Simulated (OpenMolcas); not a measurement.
**HF (hydrogen fluoride): a chain of runs**

We compute the energy (HF/ANO-L-VDZP), then the energy (CASSCF(6,6)/ANO-L-VDZP), then a single-point energy (CASPT2(6,6)/ANO-L-VDZP) of HF (hydrogen fluoride). 

Program for the calculation: OpenMolcas 26.06.

**Measured values to compare with.**

NIST CCCBDB quotes, for the gas: dipole moment 1.82 D.

How close the calculation comes is told below.

## 1. The system as given

The species is HF (2 atoms), meant as a singlet with charge 0. SMILES: `F`. The shape is that of a PBE0-D4/def2-TZVP optimisation.

Bond lengths: F1–H2 0.920 Å.

## 2. A single-point energy at HF/ANO-L-VDZP (RICD fitting) (run 1)

Contents of struct.xyz:

```xyz
2

F     -0.390000     0.144600    -0.196400
H      0.390000    -0.144600     0.196400
```

Contents of step1.input:

```
* FH Hartree-Fock
&gateway
coord=struct.xyz
basis=ANO-L-VDZP
group=NoSym
ricd
&seward
&scf
prorbitals=1 1
```

On the command line:

```console
export MOLCAS_MEM=1860
pymolcas step1.input > step1.log
```

Output:

```text
--- Start Module: gateway ---
[...]
--- Stop Module: gateway /rc=_RC_ALL_IS_WELL_ ---
--- Start Module: seward ---
[...]
      Basis functions           19
--- Stop Module: seward /rc=_RC_ALL_IS_WELL_ ---
--- Start Module: scf ---
[...]
       Convergence after   9 Iterations
[...]
::    Total SCF energy                               -100.0571596247
[...]
      Total spin, S                                     0.0000000000
[...]
      Total electronic charge=   10.000000
      Total            charge=   -0.000000
[...]
      Dipole Moment (debye):
      Origin of the operator (angstrom)=   -0.3507    0.1300   -0.1766
                   X=  1.6411E+00               Y= -6.0847E-01               Z=  8.2644E-01           Total=  1.9356E+00
      Quadrupole Moment (debye*angstrom):
[...]
--- Stop Module: scf /rc=_RC_ALL_IS_WELL_ ---
[...]
```

It took 1.8 s on 1 thread of Arm Neoverse V1, shared host; peak memory 0.083 GiB.

## 3. A single-point energy at CASSCF(6,6)/ANO-L-VDZP (RICD fitting) (run 2)

struct.xyz is that of step 2.

Contents of step2.inp:

```
&GATEWAY
 Coord
 struct.xyz
 Basis
 ANO-L-VDZP
 Group
 NoSym
 RICD

&SEWARD

&RASSCF
 FileOrb
 $CurrDir/step1.ScfOrb
 Spin
 1
 Nactel
 6 0 0
 Inactive
 2
 Ras2
 6
 OrbListing
 Nothing
```

On the command line:

```console
export MOLCAS_MEM=1860
pymolcas step2.inp > step2.log
```

Output:

```text
--- Start Module: gateway ---
[...]
--- Stop Module: gateway /rc=_RC_ALL_IS_WELL_ ---
--- Start Module: seward ---
[...]
      Basis functions           19
--- Stop Module: seward /rc=_RC_ALL_IS_WELL_ ---
--- Start Module: rasscf ---
[...]
      Number of active orbitals                  6
[...]
      Spin quantum number                      0.0
[...]
      Active orbitals                            6
[...]
      Number of CSFs                           175
[...]
      Number of root(s) required                 1
[...]
      Convergence after 29 iterations
[...]
      printout of CI-coefficients larger than  0.05 for root  1
      energy=    -100.148762
      conf/sym  111111     Coeff  Weight
             1  222000  -0.98423 0.96871
            11  220200   0.05644 0.00319
            24  u2dud0   0.05179 0.00268
            34  202002   0.05644 0.00319
            39  ud20ud  -0.05179 0.00268
            43  022020   0.08332 0.00694
[...]
      Natural orbitals and occupation numbers for root  1
      sym 1:   1.973987   1.981053   1.981053   0.018675   0.026558   0.018675
      ************************************************************************************************************************
      *                                                    Final results                                                     *
[...]
::    RASSCF root number  1 Total energy:   -100.14876171
[...]
      Total electronic charge=   10.000000
      Total            charge=   -0.000000
[...]
      Dipole Moment (debye):
      Origin of the operator (angstrom)=   -0.3507    0.1300   -0.1766
                   X=  1.5127E+00               Y= -5.6088E-01               Z=  7.6180E-01           Total=  1.7842E+00
      Quadrupole Moment (debye*angstrom):
[...]
--- Stop Module: rasscf /rc=_RC_ALL_IS_WELL_ ---
[...]
```

Wall time 2.8 s (1 thread of Arm Neoverse V1, shared host); peak memory 0.083 GiB.

## 4. The energy at CASPT2(6,6)/ANO-L-VDZP (RICD fitting, ipea shift 0.25 Eh, pt2 variant SS) (run 3)

struct.xyz is that of step 3.

Contents of step3.input:

```
>>> EXPORT MOLCAS_PRINT=2
&GATEWAY
Coord=struct.xyz
Basis=ANO-L-VDZP
Group=NoSym
RICD
&SEWARD
&RASSCF
FileOrb=$CurrDir/step2.RasOrb
Spin=1
Nactel=6 0 0
Inactive=2
Ras2=6
OrbListing=Nothing
&CASPT2
Imaginary=0.2
```

On the command line:

```console
export MOLCAS_MEM=1860
pymolcas step3.input > step3.log
```

Output:

```text
--- Start Module: gateway ---
[...]
--- Stop Module: gateway /rc=_RC_ALL_IS_WELL_ ---
[...]
      Basis functions           19
[...]
      Number of active orbitals                  6
[...]
      Spin quantum number                      0.0
[...]
      Active orbitals                            6
[...]
      Number of CSFs                           175
[...]
      Number of root(s) required                 1
[...]
      Convergence after  4 iterations
[...]
      printout of CI-coefficients larger than  0.05 for root  1
      energy=    -100.148762
      conf/sym  111111     Coeff  Weight
             1  222000  -0.98423 0.96871
            11  220200   0.05644 0.00319
            24  u2dud0   0.05179 0.00268
            34  202002   0.05644 0.00319
            39  ud20ud  -0.05179 0.00268
            43  022020   0.08332 0.00694
[...]
      Natural orbitals and occupation numbers for root  1
      sym 1:   1.973987   1.981053   1.981053   0.018675   0.026558   0.018675
      ************************************************************************************************************************
      *                                                    Final results                                                     *
[...]
::    RASSCF root number  1 Total energy:   -100.14876171
[...]
      Total electronic charge=   10.000000
      Total            charge=   -0.000000
[...]
      Dipole Moment (debye):
      Origin of the operator (angstrom)=   -0.3507    0.1300   -0.1766
                   X=  1.5127E+00               Y= -5.6088E-01               Z=  7.6180E-01           Total=  1.7842E+00
      Quadrupole Moment (debye*angstrom):
[...]
      E2 (Variational):          -0.1148234126
      Total energy:            -100.2635851199
[...]
      Reference weight:           0.98000
[...]
::    CASPT2 Root  1     Total energy:   -100.26358512
[...]
```

Wall time 2.1 s (1 thread of Arm Neoverse V1, shared host); peak memory 0.083 GiB.

## 5. What came out

| quantity | value |
| --- | --- |
| run 1, HF/ANO-L-VDZP: total energy | -100.05716 Eh |
| run 1, HF/ANO-L-VDZP: dipole moment | 1.94 D |
| run 1, HF/ANO-L-VDZP: HOMO energy | -17.92 eV |
| run 1, HF/ANO-L-VDZP: LUMO energy | 2.43 eV |
| run 1, HF/ANO-L-VDZP: HOMO–LUMO gap | 20.36 eV |
| run 2, CASSCF(6,6)/ANO-L-VDZP: total energy | -100.14876 Eh |
| run 2, CASSCF(6,6)/ANO-L-VDZP: dipole moment (CASSCF density) | 1.78 D |
| run 3, CASPT2(6,6)/ANO-L-VDZP: total energy | -100.26359 Eh |
| run 3, CASPT2(6,6)/ANO-L-VDZP: dipole moment (CASSCF density) | 1.78 D |

**Reading.** At HF/ANO-L-VDZP: Experiment gives 1.82 D for the dipole moment (NIST CCCBDB), so the computed value is 0.12 D (6 %) too high.
